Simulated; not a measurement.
# PH3+ (doublet): B97M-V, PBE0, B3LYP over a scan of the scale of all distances, 6-31G, part 2 of 3

Gaussian basis; 6-31G, all electrons in the functionals. Earlier steps stand in the parts before.

## 10. PBE0, 0.886

File in.yaml:

```yaml
crystal:
  periodic: [false, false, false]
  atoms:
    - {symbol: P, position_ang: [0.000070, -0.000040, -0.029186]}
    - {symbol: H, position_ang: [1.199690, 0.012852, 0.301838]}
    - {symbol: H, position_ang: [-0.611702, 1.033772, 0.296082]}
    - {symbol: H, position_ang: [-0.590152, -1.045406, 0.298956]}
basis:
  gaussian: {orbitals: 6-31G}
total_charge: 1
magnetization: {spin_polarized: true, initial_magnetization: 1}
hamiltonian: {xc: {name: PBE0}}
output: {forces: true, orbitals: {seedname: orbitals}}
```

Run with:

```console
> dft run in.yaml --threads 1 --pin off --events-out ev --progress --plain --max-ram 2393MiB
```

What it wrote:

```text
Functional definition: PBE0
  name "PBE0"
  cite "Adamo & Barone, J. Chem. Phys. 110, 6158 (1999) doi:10.1063/1.478522"
  cite "Perdew, Burke & Ernzerhof, Phys. Rev. Lett. 77, 3865 (1996) doi:10.1103/PhysRevLett.77.3865"
  parent pbe
  parameter a = 0.25
  parameter kappa = 0.804
  parameter beta = 0.06672455060314922
  exchange = (1 - a)*pbe_x(kappa = kappa, mu = beta*pi^2/3) + a*exact_x
  correlation = pbe_c(beta = beta)
236 factors; integrals over basis functions are off by at most 1.5e-4 eV
mean field evaluation 1: about -9320.6295 eV, gradient 6.8e0 eV
mean field evaluation 2: about -9320.9224 eV, gradient 3.1e0 eV
mean field evaluation 4: about -9320.9839 eV, gradient 2.2e-1 eV
mean field evaluation 8: about -9321.0909 eV, gradient 2.3e-2 eV
mean field -9321.09094721 eV, -342.5437742477 hartree, gradient 3.8e-5 eV, S^2 0.752027; 0 other end points of the search recorded, 0 dependent functions left out
the calculation of the forces begins
reference -9321.09096466 eV, -342.5437748889 hartree; 9, 8 occupied and 10, 11 virtual orbitals, 236 factors
Total energy: -9321.09096466 eV, -342.5437748889 hartree
Atom 0 at     0.000070    -0.000040    -0.029186 Å, force     0.009671    -0.005435    -4.003999 eV/Å
Atom 1 at     1.199690     0.012852     0.301838 Å, force     5.770966     0.061679     1.348514 eV/Å
Atom 2 at    -0.611702     1.033772     0.296082 Å, force    -2.942149     4.972521     1.320830 eV/Å
Atom 3 at    -0.590152    -1.045406     0.298956 Å, force    -2.838488    -5.028765     1.334656 eV/Å
Dipole moment:    -0.000216     0.000122     0.089947 e Å
```

Run time: 0.63 s. Hardware: 1 thread of Arm Neoverse V1, shared host.

From the report: ⟨S²⟩ of the determinant 0.752 (pure doublet: 0.75).

Orbitals, density, ELF and potential are computed afterwards from the orbital file.

Frontier orbitals at PBE0/6-31G (alpha spin), with the share of their density that lies nearest to each atom:

```
orbital  energy (eV)                              lies on
   HOMO       -16.34  P1 67 %; H2, H3, H4 about 11 % each
   LUMO        -4.45  H2, H3, H4 about 26 % each; P1 21 %
```

ELF in a plane through or near 3 of the atoms.

Ten even steps from '0' (0.00) to '9' (1.00):
```
0000000000000000000000000000
0000000000000000000000000000
0000000000000000000000000000
0000000000012332100000000000
0000000000379999730000000000
0000000002799999962000000000
0000000002699999962000000000
0000000001589999851000000000
0000000123566446653210000000
0000014677851331588764100000
0000037999971331699998300000
0000169999996336999999600000
0000059999997667999999500000
0000016999973223799996100000
0000001577521001257752000000
0000000000000000000000000000
0000000000000000000000000000
0000000000000000000000000000
0000000000000000000000000000
0000000000000000000000000000
```
The map spans 7.3 Å across and 7.6 Å up, centred on the molecule. Atoms in the plane (x, y in Å): H2 (0.0, 1.2), H3 (1.0, -0.6), H4 (-1.0, -0.6).

On the surface of density 0.002 e/bohr³ the electrostatic potential runs from 6.65 to 7.99 V.

The spin density lies nearest to P1 69 %; H2, H3, H4 about 10 % each.

## 11. PBE0, 1.000

File in.yaml:

```yaml
crystal:
  periodic: [false, false, false]
  atoms:
    - {symbol: P, position_ang: [0.000079, -0.000045, -0.032941]}
    - {symbol: H, position_ang: [1.354052, 0.014506, 0.340675]}
    - {symbol: H, position_ang: [-0.690409, 1.166785, 0.334178]}
    - {symbol: H, position_ang: [-0.666085, -1.179917, 0.337423]}
basis:
  gaussian: {orbitals: 6-31G}
total_charge: 1
magnetization: {spin_polarized: true, initial_magnetization: 1}
hamiltonian: {xc: {name: PBE0}}
output: {forces: true, orbitals: {seedname: orbitals}}
```

The command is unchanged.

What it wrote:

```text
Functional definition: PBE0
  name "PBE0"
  cite "Adamo & Barone, J. Chem. Phys. 110, 6158 (1999) doi:10.1063/1.478522"
  cite "Perdew, Burke & Ernzerhof, Phys. Rev. Lett. 77, 3865 (1996) doi:10.1103/PhysRevLett.77.3865"
  parent pbe
  parameter a = 0.25
  parameter kappa = 0.804
  parameter beta = 0.06672455060314922
  exchange = (1 - a)*pbe_x(kappa = kappa, mu = beta*pi^2/3) + a*exact_x
  correlation = pbe_c(beta = beta)
236 factors; integrals over basis functions are off by at most 2.3e-4 eV
mean field evaluation 1: about -9321.9131 eV, gradient 7.5e0 eV
mean field evaluation 2: about -9322.1860 eV, gradient 4.8e0 eV
mean field evaluation 4: about -9322.3408 eV, gradient 2.1e-1 eV
mean field evaluation 8: about -9322.4153 eV, gradient 3.2e-2 eV
mean field -9322.41535159 eV, -342.5924452108 hartree, gradient 3.9e-5 eV, S^2 0.752363; 0 other end points of the search recorded, 0 dependent functions left out
the calculation of the forces begins
reference -9322.41536935 eV, -342.5924458635 hartree; 9, 8 occupied and 10, 11 virtual orbitals, 236 factors
Total energy: -9322.41536935 eV, -342.5924458635 hartree
Atom 0 at     0.000079    -0.000045    -0.032941 Å, force    -0.000129     0.000087     0.063638 eV/Å
Atom 1 at     1.354052     0.014506     0.340675 Å, force     0.313014     0.003216    -0.020466 eV/Å
Atom 2 at    -0.690409     1.166785     0.334178 Å, force    -0.159252     0.269384    -0.021960 eV/Å
Atom 3 at    -0.666085    -1.179917     0.337423 Å, force    -0.153633    -0.272687    -0.021211 eV/Å
Dipole moment:    -0.000273     0.000154     0.113332 e Å
```

Wall time 0.63 s (1 thread of Arm Neoverse V1, shared host).

From the report: ⟨S²⟩ of the determinant 0.752 (pure doublet: 0.75).

## 12. PBE0, 1.125

File in.yaml:

```yaml
crystal:
  periodic: [false, false, false]
  atoms:
    - {symbol: P, position_ang: [0.000089, -0.000050, -0.037059]}
    - {symbol: H, position_ang: [1.523309, 0.016319, 0.383259]}
    - {symbol: H, position_ang: [-0.776710, 1.312633, 0.375950]}
    - {symbol: H, position_ang: [-0.749346, -1.327406, 0.379600]}
basis:
  gaussian: {orbitals: 6-31G}
total_charge: 1
magnetization: {spin_polarized: true, initial_magnetization: 1}
hamiltonian: {xc: {name: PBE0}}
output: {orbitals: {seedname: orbitals}}
```

Launched as before.

What it wrote (excerpt; [...] marks lines left out):

```text
Functional definition: PBE0
  name "PBE0"
  cite "Adamo & Barone, J. Chem. Phys. 110, 6158 (1999) doi:10.1063/1.478522"
  cite "Perdew, Burke & Ernzerhof, Phys. Rev. Lett. 77, 3865 (1996) doi:10.1103/PhysRevLett.77.3865"
  parent pbe
[...]
236 factors; integrals over basis functions are off by at most 2.7e-4 eV
[...]
mean field -9321.76082877 eV, -342.5683919410 hartree, gradient 7.3e-5 eV, S^2 0.752492; 0 other end points of the search recorded, 0 dependent functions left out
reference -9321.76084678 eV, -342.5683926028 hartree; 9, 8 occupied and 10, 11 virtual orbitals, 236 factors
Total energy: -9321.76084678 eV, -342.5683926028 hartree
```

Wall time 0.54 s (1 thread of Arm Neoverse V1, shared host).

From the report: ⟨S²⟩ of the determinant 0.752 (pure doublet: 0.75).

From 1.000: +0.655 eV.

## 13. PBE0, 1.279

File in.yaml:

```yaml
crystal:
  periodic: [false, false, false]
  atoms:
    - {symbol: P, position_ang: [0.000102, -0.000057, -0.042132]}
    - {symbol: H, position_ang: [1.731833, 0.018553, 0.435723]}
    - {symbol: H, position_ang: [-0.883033, 1.492318, 0.427413]}
    - {symbol: H, position_ang: [-0.851923, -1.509113, 0.431563]}
basis:
  gaussian: {orbitals: 6-31G}
total_charge: 1
magnetization: {spin_polarized: true, initial_magnetization: 1}
hamiltonian: {xc: {name: PBE0}}
output: {forces: true, orbitals: {seedname: orbitals}}
```

Same command.

What it wrote:

```text
Functional definition: PBE0
  name "PBE0"
  cite "Adamo & Barone, J. Chem. Phys. 110, 6158 (1999) doi:10.1063/1.478522"
  cite "Perdew, Burke & Ernzerhof, Phys. Rev. Lett. 77, 3865 (1996) doi:10.1103/PhysRevLett.77.3865"
  parent pbe
  parameter a = 0.25
  parameter kappa = 0.804
  parameter beta = 0.06672455060314922
  exchange = (1 - a)*pbe_x(kappa = kappa, mu = beta*pi^2/3) + a*exact_x
  correlation = pbe_c(beta = beta)
236 factors; integrals over basis functions are off by at most 2.9e-4 eV
mean field evaluation 1: about -9318.7590 eV, gradient 1.1e1 eV
mean field evaluation 2: about -9318.5111 eV, gradient 1.3e1 eV
mean field evaluation 4: about -9319.8445 eV, gradient 2.3e-1 eV
mean field evaluation 8: about -9319.8408 eV, gradient 7.9e-3 eV
mean field -9319.84075715 eV, -342.4978306104 hartree, gradient 4.1e-5 eV, S^2 0.751868; 0 other end points of the search recorded, 0 dependent functions left out
the calculation of the forces begins
reference -9319.84077533 eV, -342.4978312785 hartree; 9, 8 occupied and 10, 11 virtual orbitals, 236 factors
Total energy: -9319.84077533 eV, -342.4978312785 hartree
Atom 0 at     0.000102    -0.000057    -0.042132 Å, force    -0.005808     0.003269     2.407724 eV/Å
Atom 1 at     1.731833     0.018553     0.435723 Å, force    -3.186282    -0.034146    -0.810223 eV/Å
Atom 2 at    -0.883033     1.492318     0.427413 Å, force     1.624663    -2.745651    -0.794933 eV/Å
Atom 3 at    -0.851923    -1.509113     0.431563 Å, force     1.567426     2.776528    -0.802568 eV/Å
Dipole moment:    -0.000430     0.000244     0.179668 e Å
```

Wall time 0.57 s (1 thread of Arm Neoverse V1, shared host).

From the report: ⟨S²⟩ of the determinant 0.752 (pure doublet: 0.75).

From 1.000: +2.575 eV.

## 14. PBE0, 1.523

File in.yaml:

```yaml
crystal:
  periodic: [false, false, false]
  atoms:
    - {symbol: P, position_ang: [0.000121, -0.000068, -0.050169]}
    - {symbol: H, position_ang: [2.062221, 0.022093, 0.518848]}
    - {symbol: H, position_ang: [-1.051493, 1.777014, 0.508953]}
    - {symbol: H, position_ang: [-1.014448, -1.797013, 0.513894]}
basis:
  gaussian: {orbitals: 6-31G}
total_charge: 1
magnetization: {spin_polarized: true, initial_magnetization: 1}
hamiltonian: {xc: {name: PBE0}}
output: {forces: true, orbitals: {seedname: orbitals}}
```

Launched as before.

What it wrote:

```text
Functional definition: PBE0
  name "PBE0"
  cite "Adamo & Barone, J. Chem. Phys. 110, 6158 (1999) doi:10.1063/1.478522"
  cite "Perdew, Burke & Ernzerhof, Phys. Rev. Lett. 77, 3865 (1996) doi:10.1103/PhysRevLett.77.3865"
  parent pbe
  parameter a = 0.25
  parameter kappa = 0.804
  parameter beta = 0.06672455060314922
  exchange = (1 - a)*pbe_x(kappa = kappa, mu = beta*pi^2/3) + a*exact_x
  correlation = pbe_c(beta = beta)
236 factors; integrals over basis functions are off by at most 2.0e-4 eV
mean field evaluation 1: about -9313.8304 eV, gradient 1.6e1 eV
mean field evaluation 2: about -9308.2283 eV, gradient 2.7e1 eV
mean field evaluation 4: about -9316.5342 eV, gradient 1.1e-1 eV
mean field evaluation 8: about -9316.5312 eV, gradient 1.3e-2 eV
mean field evaluation 16: about -9316.5312 eV, gradient 1.9e-5 eV
mean field -9316.53122279 eV, -342.3762074658 hartree, gradient 1.9e-5 eV, S^2 0.751937; 4 other end points of the search recorded, 0 dependent functions left out
the calculation of the forces begins
reference -9316.53124168 eV, -342.3762081600 hartree; 9, 8 occupied and 10, 11 virtual orbitals, 236 factors
Total energy: -9316.53124168 eV, -342.3762081600 hartree
Atom 0 at     0.000121    -0.000068    -0.050169 Å, force    -0.005039     0.002832     2.086119 eV/Å
Atom 1 at     2.062221     0.022093     0.518848 Å, force    -2.903582    -0.031067    -0.702341 eV/Å
Atom 2 at    -1.051493     1.777014     0.508953 Å, force     1.480390    -2.501917    -0.688411 eV/Å
Atom 3 at    -1.014448    -1.797013     0.513894 Å, force     1.428232     2.530153    -0.695367 eV/Å
Dipole moment:    -0.000566     0.000318     0.234599 e Å
```

It took 0.72 s on 1 thread of Arm Neoverse V1, shared host.

From the report: ⟨S²⟩ of the determinant 0.752 (pure doublet: 0.75).

From 1.000: +5.884 eV.

## 15. PBE0, 1.782

File in.yaml:

```yaml
crystal:
  periodic: [false, false, false]
  atoms:
    - {symbol: P, position_ang: [0.000142, -0.000080, -0.058701]}
    - {symbol: H, position_ang: [2.412921, 0.025850, 0.607083]}
    - {symbol: H, position_ang: [-1.230309, 2.079211, 0.595505]}
    - {symbol: H, position_ang: [-1.186964, -2.102611, 0.601287]}
basis:
  gaussian: {orbitals: 6-31G}
total_charge: 1
magnetization: {spin_polarized: true, initial_magnetization: 1}
hamiltonian: {xc: {name: PBE0}}
output: {orbitals: {seedname: orbitals}}
```

The command is unchanged.

What it wrote (excerpt; [...] marks lines left out):

```text
Functional definition: PBE0
  name "PBE0"
  cite "Adamo & Barone, J. Chem. Phys. 110, 6158 (1999) doi:10.1063/1.478522"
  cite "Perdew, Burke & Ernzerhof, Phys. Rev. Lett. 77, 3865 (1996) doi:10.1103/PhysRevLett.77.3865"
  parent pbe
[...]
236 factors; integrals over basis functions are off by at most 1.6e-4 eV
[...]
mean field -9314.31971809 eV, -342.2949361670 hartree, gradient 7.6e-6 eV, S^2 2.005930; 15 other end points of the search recorded, 0 dependent functions left out
reference -9314.31974153 eV, -342.2949370286 hartree; 9, 8 occupied and 10, 11 virtual orbitals, 236 factors
Total energy: -9314.31974153 eV, -342.2949370286 hartree
```

Wall time 3.5 s (1 thread of Arm Neoverse V1, shared host).

From the report: ⟨S²⟩ of the determinant 2.006 (pure doublet: 0.75). The determinant is far from a pure spin state, so its energy mixes those of several spin states (harmless only where they are near-degenerate, as at dissociation).

From 1.000: +8.096 eV.

## 16. PBE0, 1.989

File in.yaml:

```yaml
crystal:
  periodic: [false, false, false]
  atoms:
    - {symbol: P, position_ang: [0.000158, -0.000089, -0.065520]}
    - {symbol: H, position_ang: [2.693210, 0.028852, 0.677603]}
    - {symbol: H, position_ang: [-1.373224, 2.320735, 0.664680]}
    - {symbol: H, position_ang: [-1.324844, -2.346854, 0.671133]}
basis:
  gaussian: {orbitals: 6-31G}
total_charge: 1
magnetization: {spin_polarized: true, initial_magnetization: 1}
hamiltonian: {xc: {name: PBE0}}
output: {forces: true, orbitals: {seedname: orbitals}}
```

The command is unchanged.

What it wrote (excerpt; [...] marks lines left out):

```text
Functional definition: PBE0
  name "PBE0"
  cite "Adamo & Barone, J. Chem. Phys. 110, 6158 (1999) doi:10.1063/1.478522"
  cite "Perdew, Burke & Ernzerhof, Phys. Rev. Lett. 77, 3865 (1996) doi:10.1103/PhysRevLett.77.3865"
  parent pbe
[...]
236 factors; integrals over basis functions are off by at most 2.1e-4 eV
[...]
mean field -9313.60787858 eV, -342.2687765477 hartree, gradient 2.1e-5 eV, S^2 2.380408; 16 other end points of the search recorded, 0 dependent functions left out
[...]
WARN: the results are in doubt because the forces break the atoms' symmetry
[...]
Total energy: -9313.60790472 eV, -342.2687775084 hartree
Atom 0 at     0.000158    -0.000089    -0.065520 Å, force     0.001760     0.006185     0.512178 eV/Å
Atom 1 at     2.693210     0.028852     0.677603 Å, force    -0.591361     0.020508    -0.172737 eV/Å
Atom 2 at    -1.373224     2.320735     0.664680 Å, force     0.324656    -0.495854    -0.169853 eV/Å
Atom 3 at    -1.324844    -2.346854     0.671133 Å, force     0.264945     0.469161    -0.169587 eV/Å
Dipole moment:    -0.105782    -0.186614     0.184911 e Å
In doubt: the forces break the atoms' symmetry
```

Run time: 5.5 s. Hardware: 1 thread of Arm Neoverse V1, shared host.

From the report: ⟨S²⟩ of the determinant 2.380 (pure doublet: 0.75). The determinant is far from a pure spin state, so its energy mixes those of several spin states (harmless only where they are near-degenerate, as at dissociation). The program marks this result as in doubt; its last lines say why.

From 1.000: +8.807 eV.

## 17. PBE0, 2.396

File in.yaml:

```yaml
crystal:
  periodic: [false, false, false]
  atoms:
    - {symbol: P, position_ang: [0.000190, -0.000107, -0.078927]}
    - {symbol: H, position_ang: [3.244309, 0.034756, 0.816257]}
    - {symbol: H, position_ang: [-1.654220, 2.795617, 0.800690]}
    - {symbol: H, position_ang: [-1.595940, -2.827080, 0.808464]}
basis:
  gaussian: {orbitals: 6-31G}
total_charge: 1
magnetization: {spin_polarized: true, initial_magnetization: 1}
hamiltonian: {xc: {name: PBE0}}
output: {orbitals: {seedname: orbitals}}
```

Launched as before.

What it wrote (excerpt; [...] marks lines left out):

```text
Functional definition: PBE0
  name "PBE0"
  cite "Adamo & Barone, J. Chem. Phys. 110, 6158 (1999) doi:10.1063/1.478522"
  cite "Perdew, Burke & Ernzerhof, Phys. Rev. Lett. 77, 3865 (1996) doi:10.1103/PhysRevLett.77.3865"
  parent pbe
[...]
239 factors; integrals over basis functions are off by at most 2.1e-4 eV
[...]
mean field -9312.94636980 eV, -342.2444665484 hartree, gradient 5.9e-6 eV, S^2 2.630214; 17 other end points of the search recorded, 0 dependent functions left out
reference -9312.94640143 eV, -342.2444677108 hartree; 9, 8 occupied and 10, 11 virtual orbitals, 239 factors
Total energy: -9312.94640143 eV, -342.2444677108 hartree
```

Run time: 6 s. Hardware: 1 thread of Arm Neoverse V1, shared host.

From the report: ⟨S²⟩ of the determinant 2.630 (pure doublet: 0.75). The determinant is far from a pure spin state, so its energy mixes those of several spin states (harmless only where they are near-degenerate, as at dissociation).

From 1.000: +9.469 eV.

## 18. B3LYP, 0.886

File in.yaml:

```yaml
crystal:
  periodic: [false, false, false]
  atoms:
    - {symbol: P, position_ang: [0.000070, -0.000040, -0.029186]}
    - {symbol: H, position_ang: [1.199690, 0.012852, 0.301838]}
    - {symbol: H, position_ang: [-0.611702, 1.033772, 0.296082]}
    - {symbol: H, position_ang: [-0.590152, -1.045406, 0.298956]}
basis:
  gaussian: {orbitals: 6-31G}
total_charge: 1
magnetization: {spin_polarized: true, initial_magnetization: 1}
hamiltonian: {xc: {name: B3LYP}}
```

The command is unchanged.

What it wrote (excerpt; [...] marks lines left out):

```text
Functional definition: B3LYP
  name "B3LYP"
  cite "Stephens, Devlin, Chabalowski & Frisch, J. Phys. Chem. 98, 11623 (1994) doi:10.1021/j100096a001"
  cite "Becke, Phys. Rev. A 38, 3098 (1988) doi:10.1103/PhysRevA.38.3098"
  cite "Lee, Yang & Parr, Phys. Rev. B 37, 785 (1988) doi:10.1103/PhysRevB.37.785"
  cite "Vosko, Wilk & Nusair, Can. J. Phys. 58, 1200 (1980) doi:10.1139/p80-159"
[...]
236 factors; integrals over basis functions are off by at most 1.5e-4 eV
[...]
mean field -9325.31713177 eV, -342.6990836654 hartree, gradient 3.0e-5 eV, S^2 0.751413; 0 other end points of the search recorded, 0 dependent functions left out
reference -9325.31728289 eV, -342.6990892191 hartree; 9, 8 occupied and 10, 11 virtual orbitals, 236 factors
Total energy: -9325.31728289 eV, -342.6990892191 hartree
```

Wall time 0.54 s (1 thread of Arm Neoverse V1, shared host).

From the report: ⟨S²⟩ of the determinant 0.751 (pure doublet: 0.75).

## 19. B3LYP, 1.000

File in.yaml:

```yaml
crystal:
  periodic: [false, false, false]
  atoms:
    - {symbol: P, position_ang: [0.000079, -0.000045, -0.032941]}
    - {symbol: H, position_ang: [1.354052, 0.014506, 0.340675]}
    - {symbol: H, position_ang: [-0.690409, 1.166785, 0.334178]}
    - {symbol: H, position_ang: [-0.666085, -1.179917, 0.337423]}
basis:
  gaussian: {orbitals: 6-31G}
total_charge: 1
magnetization: {spin_polarized: true, initial_magnetization: 1}
hamiltonian: {xc: {name: B3LYP}}
```

The command is unchanged.

What it wrote (excerpt; [...] marks lines left out):

```text
Functional definition: B3LYP
  name "B3LYP"
  cite "Stephens, Devlin, Chabalowski & Frisch, J. Phys. Chem. 98, 11623 (1994) doi:10.1021/j100096a001"
  cite "Becke, Phys. Rev. A 38, 3098 (1988) doi:10.1103/PhysRevA.38.3098"
  cite "Lee, Yang & Parr, Phys. Rev. B 37, 785 (1988) doi:10.1103/PhysRevB.37.785"
  cite "Vosko, Wilk & Nusair, Can. J. Phys. 58, 1200 (1980) doi:10.1139/p80-159"
[...]
236 factors; integrals over basis functions are off by at most 2.3e-4 eV
[...]
mean field -9326.64519282 eV, -342.7478890088 hartree, gradient 3.0e-5 eV, S^2 0.751613; 0 other end points of the search recorded, 0 dependent functions left out
reference -9326.64535379 eV, -342.7478949243 hartree; 9, 8 occupied and 10, 11 virtual orbitals, 236 factors
Total energy: -9326.64535379 eV, -342.7478949243 hartree
```

Wall time 0.54 s (1 thread of Arm Neoverse V1, shared host).

From the report: ⟨S²⟩ of the determinant 0.752 (pure doublet: 0.75).

## 20. B3LYP, 1.125

File in.yaml:

```yaml
crystal:
  periodic: [false, false, false]
  atoms:
    - {symbol: P, position_ang: [0.000089, -0.000050, -0.037059]}
    - {symbol: H, position_ang: [1.523309, 0.016319, 0.383259]}
    - {symbol: H, position_ang: [-0.776710, 1.312633, 0.375950]}
    - {symbol: H, position_ang: [-0.749346, -1.327406, 0.379600]}
basis:
  gaussian: {orbitals: 6-31G}
total_charge: 1
magnetization: {spin_polarized: true, initial_magnetization: 1}
hamiltonian: {xc: {name: B3LYP}}
```

Launched as before.

What it wrote (excerpt; [...] marks lines left out):

```text
Functional definition: B3LYP
  name "B3LYP"
  cite "Stephens, Devlin, Chabalowski & Frisch, J. Phys. Chem. 98, 11623 (1994) doi:10.1021/j100096a001"
  cite "Becke, Phys. Rev. A 38, 3098 (1988) doi:10.1103/PhysRevA.38.3098"
  cite "Lee, Yang & Parr, Phys. Rev. B 37, 785 (1988) doi:10.1103/PhysRevB.37.785"
  cite "Vosko, Wilk & Nusair, Can. J. Phys. 58, 1200 (1980) doi:10.1139/p80-159"
[...]
236 factors; integrals over basis functions are off by at most 2.7e-4 eV
[...]
mean field -9326.03310602 eV, -342.7253952338 hartree, gradient 5.8e-5 eV, S^2 0.751562; 0 other end points of the search recorded, 0 dependent functions left out
reference -9326.03327557 eV, -342.7254014648 hartree; 9, 8 occupied and 10, 11 virtual orbitals, 236 factors
Total energy: -9326.03327557 eV, -342.7254014648 hartree
```

Run time: 0.54 s. Hardware: 1 thread of Arm Neoverse V1, shared host.

From the report: ⟨S²⟩ of the determinant 0.752 (pure doublet: 0.75).

From 1.000: +0.612 eV.

[end of part 2 of 3]
